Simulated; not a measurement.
**LiS+ (triplet): one geometry, many settings at distance S1–Li2 = 4.431 Å**

What do other methods and options give for LiS+ (triplet) at this geometry, and how long do they take?

Method: the settings change from run to run; program: unnamed code, Gaussian basis.

63 further runs of the same task are left out: 43 for a known fault of the program, 18 that didn't finish, 2 set aside as unsound or not needed. Runs told in other sessions of the task aren't counted.

### Step 1. What is computed

The geometry derives from a PBE0/def2-TZVP stationary point (not a proven minimum). One bond is set to the value named and the two fragments are kept rigid.

2 atoms, charge 1, spin multiplicity 3.

Atoms are counted from 1 here; the program's logs count them from 0.

No contacts short enough for the rule that draws bonds.

Geometry (Å):

```
S     0.0000    0.0000    0.0000
Li    0.0000    0.0000    4.4310
```

### Step 2. NEVPT2(4,4)/cc-pVDZ

Input file in.yaml:

```yaml
crystal:
  periodic: [false, false, false]
  atoms:
    - {symbol: S, position_ang: [0.000000, 0.000000, 0.000000]}
    - {symbol: Li, position_ang: [0.000000, 0.000000, 4.431000]}
basis:
  gaussian: {orbitals: cc-pVDZ, point_charges: [{charge: 1.00, position_ang: [2.796, 0.617, -0.466]}]}
total_charge: 1
magnetization: {spin_polarized: false, initial_magnetization: 2}
correlation: {method: sc_nevpt2, electrons: valence, active_space: {window: {electrons: 4, orbitals: 4}}}
```

Run with:

```sh
$ dft run in.yaml --threads 1 --pin off --events-out ev --progress --plain --max-ram 2393MiB
```

What it wrote:

```text
Functional definition: HF
  name "HF"
  cite "Fock, Z. Phys. 61, 126 (1930) doi:10.1007/BF01340294"
  parent pbe
  exchange = exact_x
  correlation = 0
322 factors; integrals over basis functions are off by at most 6.9e-4 eV
mean field evaluation 1: about -11010.7385 eV, gradient 1.1e1 eV
mean field evaluation 2: about -11010.7600 eV, gradient 1.1e1 eV
mean field evaluation 4: about -11011.1586 eV, gradient 4.7e-1 eV
mean field evaluation 8: about -11011.1620 eV, gradient 1.4e-2 eV
mean field evaluation 16: about -11010.7311 eV, gradient 3.4e0 eV
mean field evaluation 32: about -11010.8854 eV, gradient 1.7e0 eV
mean field evaluation 64: about -11011.1560 eV, gradient 6.2e-1 eV
mean field -11011.16198408 eV, -404.6527392813 hartree, gradient 1.4e-6 eV, S^2 2.000000; 10 other end points of the search recorded, 0 dependent functions left out
reference -11011.16198408 eV, -404.6527392813 hartree; 10, 8 occupied and 22, 24 virtual orbitals, 322 factors
state -11011.48850181 eV, -404.6647385867 hartree
state -11011.48850181 eV, -404.6647385867 hartree; corrected -11013.63644966 eV, -404.7436742140 hartree
Total energy: -11013.63644966 eV, -404.7436742140 hartree
```

Run time: 0.63 s. Hardware: 1 thread of Arm Neoverse V1, shared host.

From the report: 36 determinants; active occupations 1.99, 1.00, 1.00, 0.01.

### Step 3. CASSCF(4,4)/cc-pVDZ

Input file in.yaml:

```yaml
crystal:
  periodic: [false, false, false]
  atoms:
    - {symbol: S, position_ang: [0.000000, 0.000000, 0.000000]}
    - {symbol: Li, position_ang: [0.000000, 0.000000, 4.431000]}
basis:
  gaussian: {orbitals: cc-pVDZ}
total_charge: 1
magnetization: {spin_polarized: false, initial_magnetization: 2}
correlation: {active_space: {window: {electrons: 4, orbitals: 4}, states: [{multiplicity: 3, weights: [0.5, 1, 1, 0.5]}], root: 0}}
```

Launched as before.

What it wrote:

```text
Functional definition: HF
  name "HF"
  cite "Fock, Z. Phys. 61, 126 (1930) doi:10.1007/BF01340294"
  parent pbe
  exchange = exact_x
  correlation = 0
557 factors; integrals over basis functions are off by at most 1.9e-7 eV
mean field evaluation 1: about -11012.9739 eV, gradient 1.1e1 eV
mean field evaluation 2: about -11012.9944 eV, gradient 1.1e1 eV
mean field evaluation 4: about -11013.4214 eV, gradient 5.2e-1 eV
mean field evaluation 8: about -11013.4244 eV, gradient 1.4e-1 eV
mean field evaluation 16: about -11013.1757 eV, gradient 3.3e0 eV
mean field evaluation 32: about -11013.4208 eV, gradient 3.0e-1 eV
mean field evaluation 64: about -11013.3914 eV, gradient 9.9e-1 eV
mean field -11013.42486789 eV, -404.7358987273 hartree, gradient 5.9e-6 eV, S^2 2.000000; 9 other end points of the search recorded, 0 dependent functions left out
reference -11013.42486789 eV, -404.7358987273 hartree; 10, 8 occupied and 22, 24 virtual orbitals, 557 factors
state -11013.38280474 eV, -404.7343529352 hartree
state -11013.20211952 eV, -404.7277128758 hartree
state -11013.20211952 eV, -404.7277128758 hartree
state -11008.86774654 eV, -404.5684276068 hartree
Total energy: -11013.38280474 eV, -404.7343529352 hartree
```

Run time: 0.63 s. Hardware: 1 thread of Arm Neoverse V1, shared host.

From the report: 36 determinants; active occupations (of the averaged states) 1.33, 1.33, 1.17, 0.17.

### Step 4. CCSD on UHF/aug-cc-pVDZ

Input file in.yaml:

```yaml
crystal:
  periodic: [false, false, false]
  atoms:
    - {symbol: S, position_ang: [0.000000, 0.000000, 0.000000]}
    - {symbol: Li, position_ang: [0.000000, 0.000000, 4.431000]}
basis:
  gaussian: {orbitals: aug-cc-pVDZ, fitting: {mean_field: def2-universal-jkfit}}
total_charge: 1
magnetization: {spin_polarized: true, initial_magnetization: 2}
correlation: {method: ccsd, electrons: outside_noble_gas}
accuracy: high
```

Same command.

What it wrote:

```text
Functional definition: HF
  name "HF"
  cite "Fock, Z. Phys. 61, 126 (1930) doi:10.1007/BF01340294"
  parent pbe
  exchange = exact_x
  correlation = 0
179 factors; integrals over basis functions are off by at most 5.8e-1 eV
mean field evaluation 1: about -11012.8950 eV, gradient 1.0e1 eV
mean field evaluation 2: about -11013.5597 eV, gradient 2.0e0 eV
mean field evaluation 4: about -11013.5859 eV, gradient 1.3e-1 eV
mean field evaluation 8: about -11013.5598 eV, gradient 2.0e0 eV
mean field evaluation 16: about -11013.3967 eV, gradient 2.7e-8 eV
mean field evaluation 32: about -11013.5845 eV, gradient 2.9e-1 eV
mean field evaluation 64: about -11013.3966 eV, gradient 6.6e-2 eV
mean field evaluation 96: about -11009.6208 eV, gradient 5.6e-4 eV
mean field evaluation 128: about -11009.6355 eV, gradient 4.8e-1 eV
mean field -11013.58629570 eV, -404.7418310899 hartree, gradient 1.9e-8 eV, S^2 2.010693; 8 other end points of the search recorded, 0 dependent functions left out
determinant -11013.58629570 eV, -404.7418310899 hartree, with singles and doubles -11016.57441305 eV, -404.8516423771 hartree
determinant -11013.39667034 eV, -404.7348624865 hartree, with singles and doubles -11016.38750075 eV, -404.8447734771 hartree
determinant -11013.58629570 eV, -404.7418310899 hartree, with singles and doubles -11016.57816291 eV, -404.8517801819 hartree
determinant -11013.39667034 eV, -404.7348624865 hartree, with singles and doubles -11016.39064159 eV, -404.8448889008 hartree
6 core orbitals not correlated: weight in the atoms' cores, before any rotation towards them, 1.000 or more for the frozen orbitals, at most 0.000 for the correlated occupied ones
reference -11013.58629570 eV, -404.7418310899 hartree; 4, 2 occupied and 40, 42 virtual orbitals, 179 factors
second order -2.44877712 eV of doubles, -0.00000000 eV of singles
cycle   1  -2.99186754 eV  change   -3.3e-7 eV  update   2.5e-6
cycle   2  -2.99186758 eV  change   -3.8e-8 eV  update   1.4e-6
cycle   3  -2.99186754 eV  change    4.2e-8 eV  update   8.1e-7
cycle   4  -2.99186749 eV  change    4.1e-8 eV  update   2.3e-7
cycle   5  -2.99186748 eV  change    1.6e-8 eV  update   1.2e-7
cycle   6  -2.99186750 eV  change   -2.0e-8 eV  update   4.7e-8
cycle   7  -2.99186749 eV  change    1.1e-8 eV  update   2.5e-8
cycle   8  -2.99186749 eV  change   -1.4e-9 eV  update   1.5e-8
cycle   9  -2.99186747 eV  change    2.0e-8 eV  update   2.5e-8
cycle  10  -2.99186748 eV  change   -6.0e-9 eV  update   8.8e-9
cycle  11  -2.99186748 eV  change   -5.2e-9 eV  update   3.6e-9
cycle  12  -2.99186748 eV  change   -2.4e-9 eV  update   1.7e-9
cycle  13  -2.99186748 eV  change  -9.8e-11 eV  update  6.7e-10
Total energy: -11016.57816318 eV, -404.8517801919 hartree
```

Wall time 1.6 s (1 thread of Arm Neoverse V1, shared host).

From the report: ⟨S²⟩ of the determinant 2.011 (pure triplet: 2.00); correlation -2.9919 eV; T1 0.009; largest double amplitude 0.04.

### Step 5. MRCISD+Q(relaxed)(4,6)/STO-3G

Input file in.yaml:

```yaml
crystal:
  periodic: [false, false, false]
  atoms:
    - {symbol: S, position_ang: [0.000000, 0.000000, 0.000000]}
    - {symbol: Li, position_ang: [0.000000, 0.000000, 4.431000]}
basis:
  gaussian: {orbitals: STO-3G}
total_charge: 1
magnetization: {spin_polarized: false, initial_magnetization: 2}
correlation: {method: fic_mrcisd_q_relaxed, electrons: outside_noble_gas, active_space: {window: {electrons: 4, orbitals: 6}}}
```

Same command.

What it wrote:

```text
Functional definition: HF
  name "HF"
  cite "Fock, Z. Phys. 61, 126 (1930) doi:10.1007/BF01340294"
  parent pbe
  exchange = exact_x
  correlation = 0
150 factors; integrals over basis functions are off by at most 3.6e-5 eV
mean field evaluation 1: about -10891.9673 eV, gradient 3.0e0 eV
mean field evaluation 2: about -10891.9677 eV, gradient 3.0e0 eV
mean field evaluation 4: about -10892.0316 eV, gradient 1.9e0 eV
mean field evaluation 8: about -10892.1540 eV, gradient 3.1e-1 eV
mean field evaluation 16: about -10891.8183 eV, gradient 1.4e0 eV
mean field evaluation 32: about -10892.1556 eV, gradient 1.2e-1 eV
mean field -10892.15632881 eV, -400.2793621152 hartree, gradient 3.5e-6 eV, S^2 2.000000; 7 other end points of the search recorded, 0 dependent functions left out
reference -10892.15632881 eV, -400.2793621152 hartree; 10, 8 occupied and 4, 6 virtual orbitals, 150 factors
state -10892.30718545 eV, -400.2849059942 hartree
contracted CI cycle   1: correlation 0.00000000 eV, 0.0000000000 hartree, residual 2.21e-1 eV
contracted CI cycle   2: correlation -0.00207907 eV, -0.0000764044 hartree, residual 7.53e-2 eV
contracted CI cycle   3: correlation -0.00231463 eV, -0.0000850609 hartree, residual 2.04e-2 eV
contracted CI cycle   4: correlation -0.00233385 eV, -0.0000857675 hartree, residual 6.18e-3 eV
contracted CI cycle   5: correlation -0.00233705 eV, -0.0000858849 hartree, residual 4.76e-3 eV
contracted CI cycle   6: correlation -0.00233838 eV, -0.0000859338 hartree, residual 2.30e-3 eV
contracted CI cycle   7: correlation -0.00233881 eV, -0.0000859495 hartree, residual 1.56e-3 eV
contracted CI cycle   8: correlation -0.00233895 eV, -0.0000859547 hartree, residual 8.16e-4 eV
state -10892.30718545 eV, -400.2849059942 hartree; corrected -10892.30952473 eV, -400.2849919613 hartree
WARN: 1 active orbitals are nearly empty or full. The corrections depend on them more than the energy does, and are more stable in an active space without them
Total energy: -10892.30952473 eV, -400.2849919613 hartree
```

It took 0.78 s on 1 thread of Arm Neoverse V1, shared host.

From the report: 52 determinants; active occupations 1.94, 1.00, 1.00, 0.06, 0.00, 0.00. The report marks this result as in doubt.

### Step 6. CCSDT on ROHF/6-31G

Input file in.yaml:

```yaml
crystal:
  periodic: [false, false, false]
  atoms:
    - {symbol: S, position_ang: [0.000000, 0.000000, 0.000000]}
    - {symbol: Li, position_ang: [0.000000, 0.000000, 4.431000]}
basis:
  gaussian: {orbitals: 6-31G}
total_charge: 1
magnetization: {spin_polarized: false, initial_magnetization: 2}
correlation: {method: ccsdt, electrons: all, diis_vectors: 4}
scf: {lower_state_search: off}
```

The command is unchanged.

What it wrote:

```text
Functional definition: HF
  name "HF"
  cite "Fock, Z. Phys. 61, 126 (1930) doi:10.1007/BF01340294"
  parent pbe
  exchange = exact_x
  correlation = 0
these checks for a lower state are left out or cut short: stability, starts, cluster_reference, orbital_swaps, neighbouring_geometries, increment
419 factors; integrals over basis functions are off by at most 2.4e-7 eV
mean field evaluation 1: about -11012.3389 eV, gradient 1.0e1 eV
mean field evaluation 2: about -11012.3431 eV, gradient 1.0e1 eV
mean field evaluation 4: about -11012.7775 eV, gradient 4.9e-1 eV
mean field evaluation 8: about -11012.7802 eV, gradient 5.9e-4 eV
mean field -11012.78021345 eV, -404.7122081139 hartree, gradient 3.1e-6 eV, S^2 2.000000; 0 other end points of the search recorded, 0 dependent functions left out
reference -11012.78021345 eV, -404.7122081139 hartree; 10, 8 occupied and 12, 14 virtual orbitals, 419 factors
second order -0.57821263 eV of doubles, -0.00711070 eV of singles
cycle   1  -0.68686056 eV  change   -1.0e-1 eV  update   3.1e-2
cycle   2  -0.74081801 eV  change   -5.4e-2 eV  update   1.2e-2
cycle   3  -0.74590189 eV  change   -5.1e-3 eV  update   5.6e-3
cycle   4  -0.74662880 eV  change   -7.3e-4 eV  update   3.2e-3
cycle   5  -0.74655307 eV  change    7.6e-5 eV  update   1.7e-3
cycle   6  -0.74636881 eV  change    1.8e-4 eV  update   1.1e-3
cycle   7  -0.74635941 eV  change    9.4e-6 eV  update   7.9e-4
cycle   8  -0.74683282 eV  change   -4.7e-4 eV  update   3.6e-4
cycle   9  -0.74699327 eV  change   -1.6e-4 eV  update   1.8e-4
cycle  10  -0.74708092 eV  change   -8.8e-5 eV  update   1.2e-4
cycle  11  -0.74710231 eV  change   -2.1e-5 eV  update   8.9e-5
cycle  12  -0.74710681 eV  change   -4.5e-6 eV  update   1.1e-4
cycle  13  -0.74710628 eV  change    5.3e-7 eV  update   1.0e-4
cycle  14  -0.74710531 eV  change    9.7e-7 eV  update   8.2e-5
cycle  15  -0.74710420 eV  change    1.1e-6 eV  update   5.5e-5
cycle  16  -0.74710472 eV  change   -5.1e-7 eV  update   1.1e-5
cycle  17  -0.74710562 eV  change   -9.0e-7 eV  update   3.4e-6
cycle  18  -0.74710668 eV  change   -1.1e-6 eV  update   4.1e-6
cycle  19  -0.74710703 eV  change   -3.6e-7 eV  update   7.7e-6
cycle  20  -0.74710724 eV  change   -2.0e-7 eV  update   7.4e-6
cycle  21  -0.74710732 eV  change   -8.3e-8 eV  update   3.3e-6
cycle  22  -0.74710738 eV  change   -5.7e-8 eV  update   4.9e-7
Total energy: -11013.52732083 eV, -404.7396638036 hartree
Checks for a lower state left out: stability, starts, cluster_reference, orbital_swaps, neighbouring_geometries, increment
```

It took 3.6 s on 1 thread of Arm Neoverse V1, shared host.

From the report: correlation -0.7471 eV; T1 0.008; largest double amplitude 0.04.

### Step 7. CCSDT/pcseg-2

Input file in.yaml:

```yaml
crystal:
  periodic: [false, false, false]
  atoms:
    - {symbol: S, position_ang: [0.000000, 0.000000, 0.000000]}
    - {symbol: Li, position_ang: [0.000000, 0.000000, 4.431000]}
basis:
  gaussian: {orbitals: pcseg-2}
total_charge: 1
magnetization: {spin_polarized: true, initial_magnetization: 2}
hamiltonian: {xc: {name: PBE0}}
correlation: {method: ccsdt, electrons: outside_noble_gas}
output: {forces: true}
```

The command is unchanged.

What it wrote:

```text
Functional definition: PBE0
  name "PBE0"
  cite "Adamo & Barone, J. Chem. Phys. 110, 6158 (1999) doi:10.1063/1.478522"
  cite "Perdew, Burke & Ernzerhof, Phys. Rev. Lett. 77, 3865 (1996) doi:10.1103/PhysRevLett.77.3865"
  parent pbe
  parameter a = 0.25
  parameter kappa = 0.804
  parameter beta = 0.06672455060314922
  exchange = (1 - a)*pbe_x(kappa = kappa, mu = beta*pi^2/3) + a*exact_x
  correlation = pbe_c(beta = beta)
593 factors; integrals over basis functions are off by at most 2.1e-7 eV
mean field evaluation 1: about -11025.5026 eV, gradient 1.8e1 eV
mean field evaluation 2: about -11025.5216 eV, gradient 1.8e1 eV
mean field evaluation 4: about -11027.3715 eV, gradient 3.6e-1 eV
mean field evaluation 8: about -11027.3766 eV, gradient 2.7e-2 eV
mean field evaluation 16: about -11027.3766 eV, gradient 1.1e-6 eV
mean field evaluation 32: about -11027.3632 eV, gradient 7.4e-1 eV
mean field -11027.37658615 eV, -405.2486149166 hartree, gradient 1.3e-6 eV, S^2 2.004921; 4 other end points of the search recorded, 0 dependent functions left out
6 core orbitals not correlated: weight in the atoms' cores, before any rotation towards them, 1.000 or more for the frozen orbitals, at most 0.000 for the correlated occupied ones
reference -11013.47757537 eV, -404.7378356914 hartree; 4, 2 occupied and 39, 41 virtual orbitals, 593 factors
second order -2.99213568 eV of doubles, -0.03860111 eV of singles
cycle   1  -3.45349030 eV  change   -4.2e-1 eV  update   4.8e-2
cycle   2  -3.69351696 eV  change   -2.4e-1 eV  update   1.8e-2
cycle   3  -3.70672355 eV  change   -1.3e-2 eV  update   5.9e-3
cycle   4  -3.70592142 eV  change    8.0e-4 eV  update   2.7e-3
cycle   5  -3.70669033 eV  change   -7.7e-4 eV  update   1.5e-3
cycle   6  -3.70674901 eV  change   -5.9e-5 eV  update   9.2e-4
cycle   7  -3.70659886 eV  change    1.5e-4 eV  update   6.5e-4
cycle   8  -3.70673966 eV  change   -1.4e-4 eV  update   2.8e-4
cycle   9  -3.70690385 eV  change   -1.6e-4 eV  update   1.8e-4
cycle  10  -3.70692374 eV  change   -2.0e-5 eV  update   1.1e-4
cycle  11  -3.70690652 eV  change    1.7e-5 eV  update   1.1e-4
cycle  12  -3.70688627 eV  change    2.0e-5 eV  update   1.0e-4
cycle  13  -3.70688343 eV  change    2.8e-6 eV  update   6.2e-5
cycle  14  -3.70688716 eV  change   -3.7e-6 eV  update   2.6e-5
cycle  15  -3.70689131 eV  change   -4.2e-6 eV  update   1.8e-5
cycle  16  -3.70689312 eV  change   -1.8e-6 eV  update   1.8e-5
cycle  17  -3.70689309 eV  change    3.3e-8 eV  update   5.0e-6
cycle  18  -3.70689282 eV  change    2.7e-7 eV  update   6.7e-7
cycle  19  -3.70689253 eV  change    2.9e-7 eV  update   6.9e-7
cycle  20  -3.70689244 eV  change    9.1e-8 eV  update   5.5e-7
cycle  21  -3.70689252 eV  change   -7.8e-8 eV  update   7.9e-8
the calculation of the forces begins
Total energy: -11017.18446788 eV, -404.8740614788 hartree
Atom 0 at     0.000000     0.000000     0.000000 Å, force    -0.000000     0.000000     0.127763 eV/Å
Atom 1 at     0.000000     0.000000     4.431000 Å, force     0.000000     0.000000    -0.127763 eV/Å
Dipole moment:    -0.000000    -0.000000     3.608641 e Å
```

Wall time 57 s (1 thread of Arm Neoverse V1, shared host); peak memory 0.52 GiB.

From the report: ⟨S²⟩ of the determinant 2.005 (pure triplet: 2.00); correlation -3.7069 eV; T1 0.009; largest double amplitude 0.06. The orbitals are Kohn-Sham ones, so correlation energy and T1 don't compare with those on Hartree-Fock orbitals.

### Step 8. All runs side by side

 † marks a result that the program doubts.

```csv
level,correlated,functions,energy (eV),time
"NEVPT2(4,4)/cc-pVDZ (beside a point charge)",valence,32,-11013.6364,0.63 s
"CASSCF(4,4)/cc-pVDZ (lowest root of an average)",,32,-11013.3828,0.63 s
CCSD on UHF/aug-cc-pVDZ,outside noble gas,50,-11016.5782,1.6 s
"MRCISD+Q(relaxed)(4,6)/STO-3G †",outside noble gas,14,-10892.3095,0.78 s
CCSDT on ROHF/6-31G,all,22,-11013.5273,3.6 s
CCSDT/pcseg-2 (on PBE0 orbitals),outside noble gas,49,-11017.1845,57 s
```

### Step 9. Outcome

| quantity | value |
| --- | --- |
| runs | 6 |
| quickest | NEVPT2(4,4)/cc-pVDZ (beside a point charge), 0.63 s |
| slowest | CCSDT/pcseg-2 (on PBE0 orbitals), 57 s |

**Reading.** Total energies in different bases, with other cores or another treatment of relativity can't be set against each other. CCSDT/pcseg-2 (on PBE0 orbitals) took 90 times as long as NEVPT2(4,4)/cc-pVDZ (beside a point charge); the jobs differ in more than the method.
